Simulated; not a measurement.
# C₄H₆O: one molecule under many settings, part 2 of 2

Gaussian basis; the settings change from run to run. Earlier steps stand in the parts before.

**7. HSE06/6-31G**

Options: finite nuclei, high accuracy.

The input, in.yaml:

```yaml
crystal:
  periodic: [false, false, false]
  atoms:
    - {symbol: C, position_ang: [-0.431929, 0.400383, 1.654138]}
    - {symbol: C, position_ang: [-0.154461, -0.285227, 0.369222]}
    - {symbol: C, position_ang: [0.272995, 0.298142, -0.751338]}
    - {symbol: C, position_ang: [0.508212, -0.491972, -1.957118]}
    - {symbol: O, position_ang: [0.891433, -0.043822, -3.008753]}
    - {symbol: H, position_ang: [-0.235311, 1.471296, 1.594604]}
    - {symbol: H, position_ang: [-1.475223, 0.251934, 1.950851]}
    - {symbol: H, position_ang: [0.179337, -0.024438, 2.456718]}
    - {symbol: H, position_ang: [-0.318435, -1.362851, 0.346642]}
    - {symbol: H, position_ang: [0.460578, 1.366311, -0.813392]}
    - {symbol: H, position_ang: [0.302804, -1.579769, -1.841555]}
basis:
  gaussian: {orbitals: 6-31G, nuclear_model: gaussian}
hamiltonian: {xc: {name: HSE06}}
accuracy: high
output: {forces: true}
```

Run with:

```sh
> dft run in.yaml --threads 4 --pin off --events-out ev --progress --plain --max-ram 10444MiB
```

Log:

```text
Functional definition: HSE06
  name "HSE06"
  cite "Heyd, Scuseria & Ernzerhof, J. Chem. Phys. 118, 8207 (2003) doi:10.1063/1.1564060"
  cite "Krukau, Vydrov, Izmaylov & Scuseria, J. Chem. Phys. 125, 224106 (2006) doi:10.1063/1.2404663"
  cite "Heyd & Scuseria, J. Chem. Phys. 120, 7274 (2004) doi:10.1063/1.1668634"
  cite "Ernzerhof & Perdew, J. Chem. Phys. 109, 3313 (1998) doi:10.1063/1.476928"
  cite "Perdew, Burke & Ernzerhof, Phys. Rev. Lett. 77, 3865 (1996) doi:10.1103/PhysRevLett.77.3865"
  parent pbe
  parameter a = 0.25
  parameter omega = 0.11/bohr
  # The whole range is PBE's own exchange, as in plane waves. The composition of these papers is wPBEh.
  exchange = pbe_x - a*pbe_x_sr(omega) + a*exact_x_sr(omega)
  correlation = pbe_c
1465 factors; integrals over basis functions are off by at most 3.9e-9 eV
107 factors; integrals over basis functions are off by at most 1.0e-9 eV
mean field evaluation 1: about -6276.4885 eV, gradient 5.1e1 eV
mean field evaluation 2: about -6269.4705 eV, gradient 7.9e1 eV
mean field evaluation 4: about -6282.2421 eV, gradient 3.1e0 eV
mean field evaluation 8: about -6282.5139 eV, gradient 1.0e0 eV
mean field evaluation 16: about -6282.5171 eV, gradient 9.8e-5 eV
mean field -6282.51706311 eV, -230.8782436263 hartree, gradient 3.0e-8 eV, S^2 0.000000; 0 other end points of the search recorded, 0 dependent functions left out
the calculation of the forces begins
reference -6282.51706538 eV, -230.8782437097 hartree; 19, 19 occupied and 38, 38 virtual orbitals, 1465 factors
Total energy: -6282.51706538 eV, -230.8782437097 hartree
Atom 0 at    -0.431929     0.400383     1.654138 Å, force    -0.031668    -0.032287     0.085952 eV/Å
Atom 1 at    -0.154461    -0.285227     0.369222 Å, force    -0.131862    -0.256066     0.299245 eV/Å
Atom 2 at     0.272995     0.298142    -0.751338 Å, force     0.176084     0.224072    -0.459919 eV/Å
Atom 3 at     0.508212    -0.491972    -1.957118 Å, force    -0.820249    -1.046204     2.193685 eV/Å
Atom 4 at     0.891433    -0.043822    -3.008753 Å, force     0.859183     0.988476    -2.359625 eV/Å
Atom 5 at    -0.235311     1.471296     1.594604 Å, force     0.009465     0.094334     0.019126 eV/Å
Atom 6 at    -1.475223     0.251934     1.950851 Å, force    -0.105503     0.024405     0.054562 eV/Å
Atom 7 at     0.179337    -0.024438     2.456718 Å, force     0.062236    -0.001984     0.104115 eV/Å
Atom 8 at    -0.318435    -1.362851     0.346642 Å, force    -0.029713    -0.093177     0.049731 eV/Å
Atom 9 at     0.460578     1.366311    -0.813392 Å, force     0.007090     0.041015    -0.002719 eV/Å
Atom 10 at     0.302804    -1.579769    -1.841555 Å, force     0.004937     0.057416     0.015848 eV/Å
Dipole moment:    -0.263482    -0.114793     0.820566 e Å
```

It took 2.4 s on 4 threads of Arm Neoverse V1, shared host.

Largest force 2.699 eV/Å, dipole 4.18 D.

**8. r2SCAN0/6-31G**

This run has finite nuclei, relativity set to none, high accuracy.

Changes to in.yaml since step 7:

```diff
@@ -16,4 +16,3 @@
   gaussian: {orbitals: 6-31G, nuclear_model: gaussian}
-hamiltonian: {xc: {name: HSE06}}
+hamiltonian: {xc: {name: r2SCAN0}, pseudopotentials: {relativity: none}}
 accuracy: high
-output: {forces: true}
```

The command is unchanged.

Log:

```text
Functional definition: r2SCAN0
  name "r2SCAN0"
  cite "Bursch, Neugebauer, Ehlert & Grimme, J. Chem. Phys. 156, 134105 (2022) doi:10.1063/5.0086040"
  cite "Furness, Kaplan, Ning, Perdew & Sun, J. Phys. Chem. Lett. 11, 8208 (2020) doi:10.1021/acs.jpclett.0c02405"
  cite "Furness, Kaplan, Ning, Perdew & Sun, J. Phys. Chem. Lett. 11, 9248 (2020) doi:10.1021/acs.jpclett.0c03077"
  parent r2scan
  parameter a = 0.25
  parameter k0 = 0.174
  parameter k1 = 0.065
  parameter a1 = 4.9479
  exchange = (1 - a)*r2scan_x(k0 = k0, k1 = k1, a1 = a1) + a*exact_x
  correlation = r2scan_c
1465 factors; integrals over basis functions are off by at most 3.9e-9 eV
mean field evaluation 1: about -6280.5212 eV, gradient 4.7e1 eV
mean field evaluation 2: about -6276.1556 eV, gradient 6.8e1 eV
mean field evaluation 4: about -6285.3763 eV, gradient 2.2e0 eV
mean field evaluation 8: about -6285.6471 eV, gradient 3.9e-1 eV
mean field evaluation 16: about -6285.6475 eV, gradient 2.0e-5 eV
mean field -6285.64749034 eV, -230.9932847051 hartree, gradient 7.9e-8 eV, S^2 0.000000; 0 other end points of the search recorded, 0 dependent functions left out
reference -6285.64749073 eV, -230.9932847195 hartree; 19, 19 occupied and 38, 38 virtual orbitals, 1465 factors
Total energy: -6285.64749073 eV, -230.9932847195 hartree
```

Wall time 3.2 s (4 threads of Arm Neoverse V1, shared host).

**9. SPW92/def2-mTZVP**

This run has atoms shaken by 0.03 Å, high accuracy.

The input, in.yaml:

```yaml
crystal:
  periodic: [false, false, false]
  atoms:
    - {symbol: C, position_ang: [-0.401920, 0.372017, 1.702215]}
    - {symbol: C, position_ang: [-0.148616, -0.334464, 0.393994]}
    - {symbol: C, position_ang: [0.325551, 0.343994, -0.693785]}
    - {symbol: C, position_ang: [0.500131, -0.471925, -1.983687]}
    - {symbol: O, position_ang: [0.876083, 0.017375, -3.080193]}
    - {symbol: H, position_ang: [-0.203867, 1.492647, 1.613006]}
    - {symbol: H, position_ang: [-1.445793, 0.302957, 1.979075]}
    - {symbol: H, position_ang: [0.195968, 0.015964, 2.412125]}
    - {symbol: H, position_ang: [-0.279029, -1.393679, 0.317517]}
    - {symbol: H, position_ang: [0.460571, 1.358152, -0.832946]}
    - {symbol: H, position_ang: [0.292981, -1.619586, -1.859666]}
basis:
  gaussian: {orbitals: def2-mTZVP}
hamiltonian: {xc: {name: SPW92}}
accuracy: high
output: {forces: true}
```

Launched as before.

Log:

```text
Functional definition: SPW92
  name "SPW92"
  cite "Dirac, Proc. Camb. Phil. Soc. 26, 376 (1930) doi:10.1017/S0305004100016108"
  cite "Slater, Phys. Rev. 81, 385 (1951) doi:10.1103/PhysRev.81.385"
  cite "Perdew & Wang, Phys. Rev. B 45, 13244 (1992) doi:10.1103/PhysRevB.45.13244"
  exchange = slater_x
  correlation = pw_c
2488 factors; integrals over basis functions are off by at most 8.9e-9 eV
mean field evaluation 1: about -6225.7267 eV, gradient 7.7e1 eV
mean field evaluation 2: about -6206.0074 eV, gradient 1.2e2 eV
mean field evaluation 4: about -6238.5419 eV, gradient 1.4e1 eV
mean field evaluation 8: about -6238.9442 eV, gradient 8.9e-1 eV
mean field evaluation 16: about -6238.9408 eV, gradient 4.1e-5 eV
mean field -6238.94084544 eV, -229.2768471638 hartree, gradient 8.0e-8 eV, S^2 0.000000; 0 other end points of the search recorded, 0 dependent functions left out
the calculation of the forces begins
reference -6238.94084907 eV, -229.2768472973 hartree; 19, 19 occupied and 99, 99 virtual orbitals, 2488 factors
Total energy: -6238.94084907 eV, -229.2768472973 hartree
Atom 0 at    -0.401920     0.372017     1.702215 Å, force    -1.874687     2.433191    -4.363493 eV/Å
Atom 1 at    -0.148616    -0.334464     0.393994 Å, force     0.942888     3.184093    -0.366883 eV/Å
Atom 2 at     0.325551     0.343994    -0.693785 Å, force    -1.065731    -5.064427    -1.171924 eV/Å
Atom 3 at     0.500131    -0.471925    -1.983687 Å, force     0.894744     1.350044    -0.876427 eV/Å
Atom 4 at     0.876083     0.017375    -3.080193 Å, force    -1.128905    -1.374514     2.986093 eV/Å
Atom 5 at    -0.203867     1.492647     1.613006 Å, force    -0.052214    -1.115959    -0.079060 eV/Å
Atom 6 at    -1.445793     0.302957     1.979075 Å, force    -0.611620    -0.325510     0.400956 eV/Å
Atom 7 at     0.195968     0.015964     2.412125 Å, force     2.534108    -1.759155     3.509501 eV/Å
Atom 8 at    -0.279029    -1.393679     0.317517 Å, force    -0.193355    -0.997651    -0.006589 eV/Å
Atom 9 at     0.460571     1.358152    -0.832946 Å, force     0.392619     2.493986     0.172827 eV/Å
Atom 10 at     0.292981    -1.619586    -1.859666 Å, force     0.162154     1.175902    -0.205000 eV/Å
Dipole moment:    -0.258495    -0.103149     0.837059 e Å
```

Run time: 3 s. Hardware: 4 threads of Arm Neoverse V1, shared host; peak memory 0.34 GiB.

Largest force 5.336 eV/Å, dipole 4.24 D.

**10. r2SCAN50/cc-pVTZ-DK**

This run has coordinates scaled by 1.25, D4 dispersion.

The input, in.yaml:

```yaml
crystal:
  periodic: [false, false, false]
  atoms:
    - {symbol: C, position_ang: [-0.539911, 0.500479, 2.067673]}
    - {symbol: C, position_ang: [-0.193076, -0.356534, 0.461528]}
    - {symbol: C, position_ang: [0.341243, 0.372677, -0.939173]}
    - {symbol: C, position_ang: [0.635265, -0.614965, -2.446398]}
    - {symbol: O, position_ang: [1.114291, -0.054777, -3.760942]}
    - {symbol: H, position_ang: [-0.294139, 1.839121, 1.993255]}
    - {symbol: H, position_ang: [-1.844028, 0.314918, 2.438564]}
    - {symbol: H, position_ang: [0.224171, -0.030547, 3.070898]}
    - {symbol: H, position_ang: [-0.398043, -1.703564, 0.433303]}
    - {symbol: H, position_ang: [0.575723, 1.707888, -1.016740]}
    - {symbol: H, position_ang: [0.378505, -1.974711, -2.301943]}
basis:
  gaussian: {orbitals: cc-pVTZ-DK}
hamiltonian: {xc: {name: r2SCAN50}, dispersion: d4}
```

The command is unchanged.

Log:

```text
Functional definition: r2SCAN50
  name "r2SCAN50"
  cite "Bursch, Neugebauer, Ehlert & Grimme, J. Chem. Phys. 156, 134105 (2022) doi:10.1063/5.0086040"
  cite "Furness, Kaplan, Ning, Perdew & Sun, J. Phys. Chem. Lett. 11, 8208 (2020) doi:10.1021/acs.jpclett.0c02405"
  cite "Furness, Kaplan, Ning, Perdew & Sun, J. Phys. Chem. Lett. 11, 9248 (2020) doi:10.1021/acs.jpclett.0c03077"
  parent r2scan
  parameter a = 0.5
  parameter k0 = 0.174
  parameter k1 = 0.065
  parameter a1 = 4.9479
  exchange = (1 - a)*r2scan_x(k0 = k0, k1 = k1, a1 = a1) + a*exact_x
  correlation = r2scan_c
1321 factors; their error is unknown
mean field evaluation 1: about -6273.5537 eV, gradient 4.8e1 eV
mean field evaluation 2: about -6250.6742 eV, gradient 1.2e2 eV
mean field evaluation 4: about -6278.6423 eV, gradient 5.6e0 eV
mean field evaluation 8: about -6278.7309 eV, gradient 1.0e-1 eV
mean field evaluation 16: about -6278.7341 eV, gradient 1.5e-3 eV
mean field -6278.73414402 eV, -230.7392239138 hartree, gradient 3.8e-5 eV, S^2 0.000000; 0 other end points of the search recorded, 0 dependent functions left out
reference -6278.73415137 eV, -230.7392241839 hartree; 19, 19 occupied and 215, 215 virtual orbitals, 1321 factors
Total energy: -6278.78938286 eV, -230.7412539037 hartree
Relativity: scalar
```

Run time: 3.3 s. Hardware: 4 threads of Arm Neoverse V1, shared host; peak memory 0.39 GiB.

**11. All runs side by side**

```
              level  charge  multiplicity  geometry  functions  energy (eV)     time
    MP2/aug-cc-pVTZ      -1             2   relaxed        368    -6279.540  6.1 min
  wPBEh/aug-cc-pVTZ       0             1   relaxed        368    -6287.638    5.5 s
  wB97X/aug-pcseg-2       0             3    shaken        368    -6288.813     61 s
   wB97X/cc-pVTZ-DK       0             3   relaxed        234    -6292.395     26 s
  wB97/x2c-TZVPPall      -1             2    shaken        239    -6295.328     12 s
        HSE06/6-31G       0             1   relaxed         57    -6282.517    2.4 s
      r2SCAN0/6-31G       0             1   relaxed         57    -6285.647    3.2 s
   SPW92/def2-mTZVP       0             1    shaken        118    -6238.941      3 s
r2SCAN50/cc-pVTZ-DK       0             1    scaled        234    -6278.789    3.3 s
```

**12. Results**

What follows sums up all 2 parts.

```
                                         quantity                     value
                                             runs                         9
                                         quickest        HSE06/6-31G, 2.4 s
                                          slowest  MP2/aug-cc-pVTZ, 6.1 min
spread of total energies, same state and geometry                    5.1 eV
```

Run time spans a factor of 156, from HSE06/6-31G to MP2/aug-cc-pVTZ. The jobs differ in tasks and options as well as level. At the PBE0-D4/def2-TZVP geometry and in the same state, runs without warnings or point charges leave forces up to 2.70 eV/Å (HSE06/6-31G), against 5.3 eV/Å where the atoms were moved.
